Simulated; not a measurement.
For 1T (CdI2-type) HfSe₂, PBEsol+SOC (plane waves, PAW) gives:

- lattice constant a: 3.701 Å
- c axis length: 6.202 Å
- band gap at the measured cell (atoms relaxed with PBEsol): 0.21 eV

### Question
What does PBE0 (PAW) give for the same quantities?

### Answer

- lattice constant a: 3.770 Å (rises by 1.9 %)
- lattice parameter c: 6.830 Å (increases by 10 %)
- band gap at the measured cell (atoms relaxed with PBEsol): 1.77 eV (goes up by 1.56 eV)

For comparison: lattice constant a 3.748 Å (measured, temperature not stated, not corrected to a static lattice; as tabulated in Björkman (2014), arXiv:1406.2436); lattice parameter c 6.153 Å (measured, temperature not stated, zero-point anharmonic expansion removed (computed with revB86b-DF2); no thermal correction; as tabulated in Björkman (2014), arXiv:1406.2436); band gap 1.1 eV (measured, temperature not stated, no zero-point or thermal correction; as tabulated in Das et al. (2018), arXiv:1807.05623).

Changes are worked out from the printed values.

Unless a cell is named, each level is at its own relaxed cell (PBEsol+SOC 24.53, PBE0 28.02 Å³/atom).

Levels without +SOC leave out spin–orbit coupling, which shifts energies and cells of such heavy elements.

Spin–orbit coupling is included only where a level's name says +SOC; with heavier elements it mostly lowers gaps and can invert bands. Density-functional gaps are differences of (generalised) Kohn–Sham levels.

Caveats: the cell comes from a level without a dispersion term, which matters for the spacing of layers, chains or molecules (PBEsol+SOC, PBE0). The program's density-functional and Hartree–Fock values are scalar-relativistic unless marked +SOC, with PAW data made under PBE.
